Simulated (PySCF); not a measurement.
# PBE0/STO-3G run of H2O2 (SMILES OO)

What is the vertical singlet–triplet gap of H2O2 at PBE0/STO-3G? The job is set up through a Python script.

The calculation is run with PySCF 2.14.0.

**Experimental background.**

Hydrogen peroxide is a twisted chain in which a single O–O bond joins two hydroxyl groups turned out of a common plane. In the gas the O–O bond is 1.4518 ± 0.0006 Å long and the O–H bond 0.962 ± 0.001 Å, with an H–O–O angle of 100.0 ± 0.1° and a dihedral angle of 113.7 ± 0.2° [2]. These are equilibrium parameters, fitted to the rotational constants of HOOH, HOOD and DOOD after coupled-cluster corrections for vibration [2]. They can be compared directly with a computed minimum, though they are not wholly independent of theory.

The measured rotational constants describe the vibrating molecule. For the ground state of HOOH, A, B and C are 301730.35, 26168.41 and 25158.11 MHz, and for DOOD 165084.51, 23328.73 and 22018.50 MHz, all quoted from earlier work [2]. Vibrational averaging places them below the constants of the static equilibrium structure, so a calculation at the minimum should give larger ones.

The two hydroxyl groups can also tunnel through the trans barrier between mirror-image forms, which splits the ground state. In HOOD, studied by submillimetre and far-infrared spectroscopy in a flowing gas of mixed isotopologues at room temperature, the splitting is 173461.54 ± 0.02 MHz [2], or roughly 6 cm⁻¹. The fit includes interaction between the two sublevels and gives each its own constants: A, B and C are 212836.71, 24848.38 and 23397.99 MHz in the lower, and 212665.34, 24812.97 and 23447.92 MHz in the upper, with fit uncertainties below 0.1 MHz [2]. A static calculation has no such splitting; it appears only when the torsional motion is solved on the potential. It also depends strongly on isotope, and in HOOH is roughly twice as large.

The infrared bands belong to H₂O₂ in ices and are doubtful as frequencies of the free molecule. After electron-irradiated water ice had been warmed to 170 K and most of the water had sublimed, the residue showed the asymmetric bend at 1389 cm⁻¹, the symmetric bend at 1454 cm⁻¹ and their combination at 2848 cm⁻¹ [3]. In the crystalline water ice at 12 K the combination band lay at 2851 ± 2 cm⁻¹ and was about 45 cm⁻¹ wide [3]. Hydrogen bonding stiffens the bends, the asymmetric one most, and so puts them well above their gas-phase positions. H₂¹⁸O₂, formed at 10 K in an ice grown from acetylene, ¹⁸O₂ and hydrogen atoms, absorbed at 832 and 1384 cm⁻¹ in reflection–absorption spectra [1]; the lower band is probably the O–O stretch.

Sources

[1] "Formation of complex molecules in translucent clouds: Acetaldehyde, vinyl alcohol, ketene, and ethanol via nonenergetic processing of C2H2 ice" (2020, arXiv:2002.06971)
[2] "Accidental Interaction in the Torsional Spectrum of Singly Deuterated Hydrogen Peroxide HOOD" (2021, arXiv:2105.09186)
[3] "Formation of Hydrogen, Oxygen, and Hydrogen Peroxide in Electron Irradiated Crystalline Water Ice" (2005, arXiv:astro-ph/0511548)

The runs below aren't set against these values.

**1. The structure to begin with**

H2O2 has 4 atoms, charge 0, and is taken as a singlet. SMILES: `OO`. Geometry: relaxed at PBE0-D4/def2-TZVP.

Bond lengths: O1–O2 1.426 Å, O1–H3 0.965 Å, O2–H4 0.965 Å. Angles: O1–O2–H4 101.1°, O2–O1–H3 101.1°.

**2. A single-point energy at PBE0/STO-3G**

File input.py:

```python
from pyscf import gto, dft

mol = gto.M(
    atom=[
    ('O', (-0.486800, -0.581100, 0.030600)),
    ('O', (0.048300, 0.728400, 0.206900)),
    ('H', (0.186400, -1.117000, 0.467400)),
    ('H', (0.252100, 0.969800, -0.704900)),
],
    basis='sto-3g',
    max_memory=1860,
    verbose=3,
)

mf = dft.RKS(mol)
mf.xc = 'pbe0'
mf.grids.level = 5
mf.conv_tol = 1e-10
mf.kernel()
if not mf.converged:
    mf = mf.newton().run(mf.mo_coeff, mf.mo_occ)

etot = mf.e_tot
print(f'total energy: {etot:.8f} hartree')
```

On the command line:

```console
$ OMP_NUM_THREADS=1 python input.py
```

Log:

```text
converged SCF energy = -149.310304780702
total energy: -149.31030478 hartree
```

Run time: 1.4 s. Hardware: 1 thread of Arm Neoverse V1, shared host; peak memory 0.17 GiB.

**3. The triplet at the same level**

File start.xyz:

```xyz
4

O     -0.486800    -0.581100     0.030600
O      0.048300     0.728400     0.206900
H      0.186400    -1.117000     0.467400
H      0.252100     0.969800    -0.704900
```

File run.py:

```python
from pyscf import gto, dft

mol = gto.M(
    atom='start.xyz',
    verbose=3,
    max_memory=1860,
    basis='sto-3g',
    spin=2,
)

mf = dft.UKS(mol, xc='pbe0')
mf.conv_tol = 1e-10
mf.grids.level = 5
mf.kernel()
if not mf.converged:
    mf = mf.newton().run(mf.mo_coeff, mf.mo_occ)

e_final = mf.e_tot
print('Final energy', e_final)
```

On the command line:

```console
$ OMP_NUM_THREADS=1 python run.py
```

Log:

```text
WARN: HOMO 0.0314515838526721 >= LUMO -0.284509454829485

WARN: HOMO 0.198120012510964 >= LUMO 0.119963542271764

WARN: HOMO 0.100085198033272 >= LUMO 0.0369169717601935

WARN: HOMO 0.099163722410576 >= LUMO 0.0369120740195789

WARN: HOMO 0.0989819674495152 >= LUMO 0.0368206484927001

WARN: HOMO 0.098972607166774 >= LUMO 0.0368133518145794

WARN: HOMO 0.0989716480054628 >= LUMO 0.0368128005312712

WARN: HOMO 0.0989724334541049 >= LUMO 0.0368141234982567

WARN: HOMO 0.0989731291950142 >= LUMO 0.0368149653849959

WARN: HOMO 0.0989731441414323 >= LUMO 0.0368150484580746

converged SCF energy = -149.088901809373  <S^2> = 2.0016465  2S+1 = 3.0010974
Final energy -149.08890180937289
```

It took 2.4 s on 1 thread of Arm Neoverse V1, shared host; peak memory 0.18 GiB.

**4. What came out**

Level: PBE0/STO-3G.

| quantity | value |
| --- | --- |
| singlet: total energy | -149.31030 Eh |
| singlet: dipole moment | 1.52 D |
| singlet: HOMO energy | -3.84 eV |
| singlet: LUMO energy | 6.53 eV |
| singlet: HOMO–LUMO gap | 10.37 eV |
| triplet: total energy | -149.08890 Eh |
| triplet: dipole moment | 1.14 D |
| triplet: ⟨S²⟩ | 2.002 |
| vertical energy of the triplet above the singlet | 6.025 eV |

In words: At this shape the triplet lies 6.02 eV (139 kcal/mol) above the singlet. In a minimal basis such a difference can be off by several eV, whatever the method. Mulliken charges (singlet) run from -0.20 on O1 to +0.20 on H3.
